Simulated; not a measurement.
PbCl2 (Pnma, No. 62), treated with r²SCAN-D4 (PAW).

Run with plane-wave cutoff 560 eV, 8×6×4 k mesh (along the axes of the cell as run), Fermi–Dirac smearing 0.01 eV, scalar-relativistic PAW data made under PBE.

Cell (relaxed at this level):

Space group Pnma (No. 62); a = 7.6287 Å, b = 4.5383 Å, c = 9.1097 Å, α = 90.00°, β = 90.00°, γ = 90.00°

```json
[
 {"atom": "Pb", "site": "4c", "symmetry": ".m.", "x": "0.2375", "y": "0.2500", "z": "0.0929"},
 {"atom": "Cl", "site": "4c", "symmetry": ".m.", "x": "0.1420", "y": "0.2500", "z": "0.4236"},
 {"atom": "Cl", "site": "4c", "symmetry": ".m.", "x": "0.0194", "y": "0.2500", "z": "0.8399"}
]
```

### Question
Predict the bulk modulus, band gap, smallest direct gap on the k points sampled and Γ–Γ gap.

### Answer

* **bulk modulus**: 19.9 GPa
* **band gap**: 4.30 eV
* **smallest direct gap on the k points sampled**: 4.45 eV
* **Γ–Γ gap**: 4.68 eV

Measured, for comparison: band gap 4.86 eV (temperature not stated, not corrected to a static lattice; as tabulated in Jishi et al. (2016), arXiv:1606.03425).

Note: the bulk modulus comes from volumes at which shape and atoms were relaxed.

Spin–orbit coupling is not included; with these elements it can move the gap by several tenths of an eV or more.

Computing time: very roughly 90 core-minutes.

The program is an electronic-structure code.
